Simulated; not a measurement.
**BH+ (doublet): correlated methods under varied settings**

What do other methods and options give for BH+ (doublet) at this geometry, and how long do they take?

The runs use an electronic-structure code, Gaussian basis; the settings change from run to run.

8 further runs of the same task are left out: 8 set aside as unsound or not needed.

## Step 1: What is computed

The geometry is a PBE0/def2-TZVP stationary point (not a proven minimum) of the parent state, kept for this charge and spin.

2 atoms, charge 1, spin multiplicity 2.

Atoms are counted from 1 here; the program's logs count them from 0.

Bond lengths: B1–H2 1.241 Å.

## Step 2: CCSDT(Q) on ROHF/def2-SVP

Contents of in.yaml:

```yaml
crystal:
  periodic: [false, false, false]
  atoms:
    - {symbol: B, position_ang: [0.000000, 0.000000, 0.000000]}
    - {symbol: H, position_ang: [0.000000, 0.000000, 1.241044]}
basis:
  gaussian: {orbitals: def2-SVP}
total_charge: 1
magnetization: {spin_polarized: false, initial_magnetization: 1}
correlation: {method: ccsdt_q, electrons: outside_noble_gas}
accuracy: high
```

Launch:

```sh
$ dft run in.yaml --threads 1 --pin off --events-out ev --progress --plain --max-ram 2393MiB
```

The log of the run:

```text
Functional definition: HF
  name "HF"
  cite "Fock, Z. Phys. 61, 126 (1930) doi:10.1007/BF01340294"
  parent pbe
  exchange = exact_x
  correlation = 0
341 factors; integrals over basis functions are off by at most 4.9e-9 eV
mean field evaluation 1: about -673.8439 eV, gradient 5.8e0 eV
mean field evaluation 2: about -673.8444 eV, gradient 5.8e0 eV
mean field evaluation 4: about -674.5359 eV, gradient 7.6e-1 eV
mean field evaluation 8: about -674.5466 eV, gradient 1.2e-4 eV
mean field evaluation 16: about -674.5440 eV, gradient 1.1e-1 eV
mean field evaluation 32: about -670.9221 eV, gradient 1.9e-3 eV
mean field -674.54657638 eV, -24.7891294580 hartree, gradient 9.2e-9 eV, S^2 0.750000; 0 other end points of the search recorded, 0 dependent functions left out
1 core orbitals not correlated: weight in the atoms' cores, before any rotation towards them, 1.000 or more for the frozen orbitals, at most 0.000 for the correlated occupied ones
reference -674.54657638 eV, -24.7891294580 hartree; 2, 1 occupied and 16, 17 virtual orbitals, 341 factors
second order -0.86427767 eV of doubles, -0.01401328 eV of singles
cycle   1  -1.10478208 eV  change   -2.3e-1 eV  update   4.1e-2
cycle   2  -1.24728000 eV  change   -1.4e-1 eV  update   2.3e-2
cycle   3  -1.28251290 eV  change   -3.5e-2 eV  update   1.1e-2
cycle   4  -1.28535330 eV  change   -2.8e-3 eV  update   2.5e-3
cycle   5  -1.28380148 eV  change    1.6e-3 eV  update   6.8e-4
cycle   6  -1.28435757 eV  change   -5.6e-4 eV  update   2.3e-4
cycle   7  -1.28416609 eV  change    1.9e-4 eV  update   5.3e-5
cycle   8  -1.28422013 eV  change   -5.4e-5 eV  update   1.9e-5
cycle   9  -1.28422944 eV  change   -9.3e-6 eV  update   5.1e-6
cycle  10  -1.28422690 eV  change    2.5e-6 eV  update   1.3e-6
cycle  11  -1.28422697 eV  change   -6.4e-8 eV  update   3.3e-7
cycle  12  -1.28422699 eV  change   -1.9e-8 eV  update   1.0e-7
cycle  13  -1.28422697 eV  change    1.9e-8 eV  update   2.4e-8
cycle  14  -1.28422695 eV  change    1.5e-8 eV  update   1.3e-8
cycle  15  -1.28422695 eV  change    9.5e-9 eV  update   1.0e-8
cycle  16  -1.28422694 eV  change    2.7e-9 eV  update   4.9e-9
cycle  17  -1.28422694 eV  change    1.6e-9 eV  update   1.1e-9
cycle  18  -1.28422694 eV  change  -5.9e-11 eV  update  3.7e-10
perturbative correction 0.00000000 eV, 0.0000000000 hartree
Total energy: -675.83080333 eV, -24.8363239276 hartree
```

Run time: 1.1 s. Hardware: 1 thread of Arm Neoverse V1, shared host.

From the report: correlation -1.2842 eV; T1 0.031; largest double amplitude 0.07.

## Step 3: BCCD(T) on UHF/def2-SVP

Contents of in.yaml:

```yaml
crystal:
  periodic: [false, false, false]
  atoms:
    - {symbol: B, position_ang: [0.000000, 0.000000, 0.000000]}
    - {symbol: H, position_ang: [0.000000, 0.000000, 1.241044]}
basis:
  gaussian: {orbitals: def2-SVP}
total_charge: 1
magnetization: {spin_polarized: true, initial_magnetization: 1}
hamiltonian: {pseudopotentials: {relativity: none}}
correlation: {method: bccd_t, electrons: outside_noble_gas}
scf: {lower_state_search: full}
output: {forces: true}
```

Same command.

The log of the run:

```text
Functional definition: HF
  name "HF"
  cite "Fock, Z. Phys. 61, 126 (1930) doi:10.1007/BF01340294"
  parent pbe
  exchange = exact_x
  correlation = 0
199 factors; integrals over basis functions are off by at most 7.7e-4 eV
mean field evaluation 1: about -673.8689 eV, gradient 6.4e0 eV
mean field evaluation 2: about -673.8697 eV, gradient 6.4e0 eV
mean field evaluation 4: about -674.5590 eV, gradient 8.0e-1 eV
mean field evaluation 8: about -674.5789 eV, gradient 4.6e-4 eV
mean field evaluation 16: about -674.5760 eV, gradient 1.1e-1 eV
mean field evaluation 32: about -673.3158 eV, gradient 7.7e0 eV
mean field evaluation 64: about -671.0380 eV, gradient 2.5e0 eV
mean field -674.57890002 eV, -24.7903173296 hartree, gradient 1.8e-6 eV, S^2 0.754900; 3 other end points of the search recorded, 0 dependent functions left out
determinant -674.57890002 eV, -24.7903173296 hartree, with singles and doubles -675.81930422 eV, -24.8359013434 hartree
determinant -671.31257617 eV, -24.6702821422 hartree, with singles and doubles -672.52859765 eV, -24.7149701073 hartree
1 core orbitals not correlated: weight in the atoms' cores, before any rotation towards them, 1.000 or more for the frozen orbitals, at most 0.000 for the correlated occupied ones
reference -674.57890002 eV, -24.7903173296 hartree; 2, 1 occupied and 16, 17 virtual orbitals, 199 factors
second order -0.85826326 eV of doubles, -0.00000000 eV of singles
cycle   1  -1.21859498 eV  change   -6.3e-2 eV  update   1.6e-2
cycle   2  -1.22104720 eV  change   -2.5e-3 eV  update   5.6e-3
cycle   3  -1.22677984 eV  change   -5.7e-3 eV  update   2.9e-3
cycle   4  -1.22898754 eV  change   -2.2e-3 eV  update   1.2e-3
cycle   5  -1.22923362 eV  change   -2.5e-4 eV  update   3.0e-4
cycle   6  -1.22929365 eV  change   -6.0e-5 eV  update   6.5e-5
cycle   7  -1.22928976 eV  change    3.9e-6 eV  update   1.5e-5
cycle   8  -1.22928387 eV  change    5.9e-6 eV  update   3.8e-6
cycle   9  -1.22928302 eV  change    8.5e-7 eV  update   9.9e-7
perturbative correction -0.01525815 eV, -0.0005607266 hartree
the calculation of the forces begins
Total energy: -675.82344118 eV, -24.8360533739 hartree
Atom 0 at     0.000000     0.000000     0.000000 Å, force     0.000000     0.000000     0.456049 eV/Å
Atom 1 at     0.000000     0.000000     1.241044 Å, force    -0.000000    -0.000000    -0.456049 eV/Å
Dipole moment:    -0.000000    -0.000000    -0.017910 e Å
```

Wall time 0.48 s (1 thread of Arm Neoverse V1, shared host).

From the report: ⟨S²⟩ of the determinant 0.755 (pure doublet: 0.75); correlation -1.2445 eV; largest double amplitude 0.07.

## Step 4: FCI states/6-31G

Contents of in.yaml:

```yaml
crystal:
  periodic: [false, false, false]
  atoms:
    - {symbol: B, position_ang: [0.000000, 0.000000, 0.000000]}
    - {symbol: H, position_ang: [0.000000, 0.000000, 1.241044]}
basis:
  gaussian: {orbitals: 6-31G}
total_charge: 1
magnetization: {spin_polarized: false, initial_magnetization: 1}
correlation: {active_space: {window: {electrons: 3, orbitals: 10}, states: [{multiplicity: 2, weights: [1, 1, 1]}, {multiplicity: 4, weights: [1]}], fixed_orbitals: true}}
```

Launched as before.

The log of the run:

```text
Functional definition: HF
  name "HF"
  cite "Fock, Z. Phys. 61, 126 (1930) doi:10.1007/BF01340294"
  parent pbe
  exchange = exact_x
  correlation = 0
234 factors; integrals over basis functions are off by at most 1.4e-7 eV
mean field evaluation 1: about -674.3652 eV, gradient 5.6e0 eV
mean field evaluation 2: about -674.3637 eV, gradient 5.6e0 eV
mean field evaluation 4: about -675.0050 eV, gradient 7.1e-1 eV
mean field evaluation 8: about -675.0152 eV, gradient 2.7e-4 eV
mean field -675.01516574 eV, -24.8063497994 hartree, gradient 2.0e-6 eV, S^2 0.750000; 0 other end points of the search recorded, 0 dependent functions left out
reference -675.01516574 eV, -24.8063497994 hartree; 3, 2 occupied and 8, 9 virtual orbitals, 234 factors
state -675.99665533 eV, -24.8424188764 hartree
state -672.55256235 eV, -24.7158507939 hartree
state -672.55256235 eV, -24.7158507939 hartree
state -668.92802656 eV, -24.5826515603 hartree
Total energy: -672.50745165 eV, -24.7141930061 hartree
```

Wall time 0.09 s (1 thread of Arm Neoverse V1, shared host).

## Step 5: CCSD(T) on UHF/x2c-TZVPPall

Contents of in.yaml:

```yaml
crystal:
  periodic: [false, false, false]
  atoms:
    - {symbol: B, position_ang: [0.000000, 0.000000, 0.000000]}
    - {symbol: H, position_ang: [0.000000, 0.000000, 1.241044]}
basis:
  gaussian: {orbitals: x2c-TZVPPall, fitting: {mean_field: def2-universal-jkfit}}
total_charge: 1
magnetization: {spin_polarized: true, initial_magnetization: 1}
correlation: {method: ccsd_t, electrons: all, diis_vectors: 2}
```

The command is unchanged.

The log of the run:

```text
Functional definition: HF
  name "HF"
  cite "Fock, Z. Phys. 61, 126 (1930) doi:10.1007/BF01340294"
  parent pbe
  exchange = exact_x
  correlation = 0
93 factors; integrals over basis functions are off by at most 1.1e0 eV
mean field evaluation 1: about -674.8737 eV, gradient 6.5e0 eV
mean field evaluation 2: about -675.4117 eV, gradient 2.8e0 eV
mean field evaluation 4: about -675.5725 eV, gradient 4.0e-1 eV
mean field evaluation 8: about -674.8737 eV, gradient 6.5e0 eV
mean field evaluation 16: about -672.1801 eV, gradient 9.7e-1 eV
mean field evaluation 32: about -672.2499 eV, gradient 6.7e-4 eV
mean field -675.57737099 eV, -24.8270104611 hartree, gradient 1.1e-6 eV, S^2 0.756123; 1 other end points of the search recorded, 0 dependent functions left out
determinant -675.57737099 eV, -24.8270104611 hartree, with singles and doubles -677.46961370 eV, -24.8965490982 hartree
determinant -672.24991693 eV, -24.7047287800 hartree, with singles and doubles -674.11520424 eV, -24.7732768242 hartree
reference -675.57737099 eV, -24.8270104611 hartree; 3, 2 occupied and 42, 43 virtual orbitals, 93 factors
second order -1.44645607 eV of doubles, -0.00000000 eV of singles
cycle   1  -1.84026406 eV  change   -2.2e-1 eV  update   1.7e-2
cycle   2  -1.84455492 eV  change   -4.3e-3 eV  update   5.2e-3
cycle   3  -1.84975495 eV  change   -5.2e-3 eV  update   2.6e-3
cycle   4  -1.85233844 eV  change   -2.6e-3 eV  update   1.1e-3
cycle   5  -1.85280033 eV  change   -4.6e-4 eV  update   3.6e-4
cycle   6  -1.85287422 eV  change   -7.4e-5 eV  update   1.0e-4
cycle   7  -1.85289436 eV  change   -2.0e-5 eV  update   2.4e-5
cycle   8  -1.85290537 eV  change   -1.1e-5 eV  update   8.5e-6
cycle   9  -1.85290933 eV  change   -4.0e-6 eV  update   3.7e-6
cycle  10  -1.85291271 eV  change   -3.4e-6 eV  update   2.2e-6
perturbative correction -0.02258384 eV, -0.0008299409 hartree
Total energy: -677.45286754 eV, -24.8959336882 hartree
Relativity: scalar
```

Run time: 0.6 s. Hardware: 1 thread of Arm Neoverse V1, shared host.

From the report: ⟨S²⟩ of the determinant 0.756 (pure doublet: 0.75); correlation -1.8755 eV; T1 0.013; largest double amplitude 0.06.

(Part 1 of 2 ends here.)
